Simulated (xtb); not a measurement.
xtb input (GFN2-xTB):

```bash
xtb mol.xyz --gfn 2 --ohess tight --chrg -1 --uhf 0
```
mol.xyz:
```
7

C      0.03300613     0.13725293     0.94088116
C     -0.00683342     0.12765881    -0.59514199
H     -0.87408739    -0.37957071     1.35439154
H      0.84437136    -0.32948514     1.31142987
H     -0.02031227    -0.86253876    -1.01976127
H     -0.86709635     0.63004566    -1.00405792
H      0.86427230     0.64502303    -0.99710723
```

Output:

```
           -------------------------------------------------
          |                Calculation Setup                |
           -------------------------------------------------

           -------------------------------------------------
          |                 G F N 2 - x T B                 |
           -------------------------------------------------

        Reference                      10.1021/acs.jctc.8b01176
      * Hamiltonian:
        H0-scaling (s, p, d)           1.850000    2.230000    2.230000
        zeta-weighting                 0.500000
      * Dispersion:
        s8                             2.700000
        a1                             0.520000
        a2                             5.000000
        s9                             5.000000
      * Repulsion:
        kExp                           1.500000    1.000000
        rExp                           1.000000
      * Coulomb:
        alpha                          2.000000
        third order                    shell-resolved
        anisotropic                    true
        a3                             3.000000
        a5                             4.000000
        cn-shift                       1.200000
        cn-exp                         4.000000
        max-rad                        5.000000

          ...................................................
          :                      SETUP                      :
          :.................................................:
          :  # basis functions                  13          :
          :  # atomic orbitals                  13          :
          :  # shells                            9          :
          :  # electrons                        14          :
          :  max. iterations                   250          :
          :  Hamiltonian                  GFN2-xTB          :
          :  restarted?                      false          :
          :  GBSA solvation                  false          :
          :  PC potential                    false          :
          :  electronic temp.          300.0000000     K    :
          :  accuracy                    1.0000000          :
          :  -> integral cutoff          0.2500000E+02      :
          :  -> integral neglect         0.1000000E-07      :
          :  -> SCF convergence          0.1000000E-05 Eh   :
          :  -> wf. convergence          0.1000000E-03 e    :
          :  Broyden damping             0.4000000          :
          :  net charge                         -1          :
          :  unpaired electrons                  0          :
          ...................................................

 iter      E             dE          RMSdq      gap      omega  full diag
   1     -6.9204851 -0.692049E+01  0.445E+00   11.28       0.0  T
   2     -6.9879572 -0.674721E-01  0.231E+00   10.34       1.0  T
   3     -6.9888086 -0.851379E-03  0.126E+00   10.47       1.0  T
   4     -6.9889197 -0.111115E-03  0.187E-01   10.39       1.0  T
   5     -6.9889336 -0.138952E-04  0.617E-02   10.37       1.0  T
   6     -6.9889339 -0.261216E-06  0.979E-03   10.38       3.9  T
[...]

           -------------------------------------------------
          |                Geometry Summary                 |
           -------------------------------------------------

      molecular mass/u    :       29.0611755
   center of mass at/Å    :       -0.0034364       0.1356031       0.1457103
  moments of inertia/u·Å² :        0.5410484E+01   0.2298401E+02   0.2390662E+02
rotational constants/cm⁻¹ :        0.3115735E+01   0.7334504E+00   0.7051450E+00

 * 3 selected distances

     #   Z          #   Z                                           value/Å
     2   6 C        5   1 H                                       1.1337418 (max)
     2   6 C        6   1 H                                       1.1023940 (min)
     2   6 C        7   1 H                                       1.1024981

 * 1 distinct bonds (by element types)

   Z      Z             #   av. dist./Å        max./Å        min./Å
   1 H    6 C           3     1.1128780     1.1337418     1.1023940

           -------------------------------------------------
          |               Frequency Printout                |
           -------------------------------------------------
 projected vibrational frequencies (cm⁻¹)
eigval :       -0.00    -0.00    -0.00     0.00     0.00     0.00
eigval :      353.50   837.28   873.94   969.26  1182.02  1275.24
eigval :     1393.87  1530.44  1551.32  1557.92  2342.97  2392.39
eigval :     2484.17  2819.34  2847.01
 reduced masses (amu)
   1:  4.47   2:  8.58   3:  9.36   4:  9.08   5:  9.44   6:  5.84   7:  1.35   8:  5.16
   9:  1.69  10:  7.75  11:  4.46  12:  3.87  13:  2.64  14:  1.72  15:  1.56  16:  2.06
  17:  1.54  18:  1.92  19:  1.46  20:  1.88  21:  1.37
 IR intensities (km·mol⁻¹)
   1: 10.90   2: 38.23   3: 30.64   4: 28.45   5: 15.66   6: 12.02   7:  8.18   8: 57.97
   9:  0.28  10: 12.23  11:  1.35  12:  9.37  13:167.86  14: 34.74  15: 24.06  16: 61.72
  17:648.06  18:846.69  19:464.97  20:312.94  21:169.93
 Raman intensities (Ä⁴*amu⁻¹)
   1:  0.00   2:  0.00   3:  0.00   4:  0.00   5:  0.00   6:  0.00   7:  0.00   8:  0.00
   9:  0.00  10:  0.00  11:  0.00  12:  0.00  13:  0.00  14:  0.00  15:  0.00  16:  0.00
  17:  0.00  18:  0.00  19:  0.00  20:  0.00  21:  0.00
 output can be read by thermo (or use thermo option).
 writing <g98.out> molden fake output.
 recommended (thermochemical) frequency scaling factor: 1.0
           -------------------------------------------------
Molecule has the following symmetry elements: (sigma)
It seems to be the Cs point group
Note: The following floating-point exceptions are signalling: IEEE_DENORMAL
normal termination of xtb
          |             Thermodynamic Functions             |
           -------------------------------------------------

cs  symmetry found (for desy threshold:  0.10E+00) used in thermo

          ...................................................
          :                      SETUP                      :
          :.................................................:
          :  # frequencies                          15      :
          :  # imaginary freq.                       0      :
          :  linear?                             false      :
          :  only rotor calc.                    false      :
          :  symmetry                               cs      :
          :  rotational number                       1      :
          :  scaling factor                  1.0000000      :
          :  rotor cutoff                   50.0000000 cm⁻¹ :
          :  imag. cutoff                  -20.0000000 cm⁻¹ :
          :.................................................:

    mode    ω/cm⁻¹     T·S(HO)/kcal·mol⁻¹    T·S(FR)/kcal·mol⁻¹   T·S(vib)
   ------------------------------------------------------------------------
   ------------------------------------------------------------------------

   temp. (K)  partition function   enthalpy   heat capacity  entropy
                                   cal/mol     cal/K/mol   cal/K/mol   J/K/mol
 298.15  VIB   1.29                  362.246      3.793      1.714
         ROT  0.417E+04              888.752      2.981     19.544
         INT  0.535E+04             1250.999      6.774     21.257
         TR   0.152E+27             1481.254      4.968     36.018
         TOT                        2732.2525    11.7418    57.2754   239.6401

       T/K    H(0)-H(T)+PV         H(T)/Eh          T*S/Eh         G(T)/Eh
   ------------------------------------------------------------------------
    298.15    0.435412E-02    0.599657E-01    0.272134E-01    0.327524E-01
   ------------------------------------------------------------------------

         :::::::::::::::::::::::::::::::::::::::::::::::::::::
         ::                  THERMODYNAMIC                  ::
         :::::::::::::::::::::::::::::::::::::::::::::::::::::
         :: total free energy          -6.857670781548 Eh   ::
         ::.................................................::
         :: total energy               -6.890423141007 Eh   ::
         :: zero point energy           0.055611609580 Eh   ::
         :: G(RRHO) w/o ZPVE           -0.022859250121 Eh   ::
         :: G(RRHO) contrib.            0.032752359459 Eh   ::
         :::::::::::::::::::::::::::::::::::::::::::::::::::::

optimized geometry written to: xtbopt.xyz

           -------------------------------------------------
          | TOTAL ENERGY               -6.890423141007 Eh   |
          | TOTAL ENTHALPY             -6.830457409879 Eh   |
          | TOTAL FREE ENERGY          -6.857670781548 Eh   |
          | GRADIENT NORM               0.000157604063 Eh/α |
          | HOMO-LUMO GAP               9.522855670207 eV   |
           -------------------------------------------------

------------------------------------------------------------------------
------------------------------------------------------------------------
 total:
 SCF:
 ANC optimizer:
 analytical hessian:
```

It need not be the lowest isomer of its formula. Whether it binds its extra electron was not tested at this geometry.
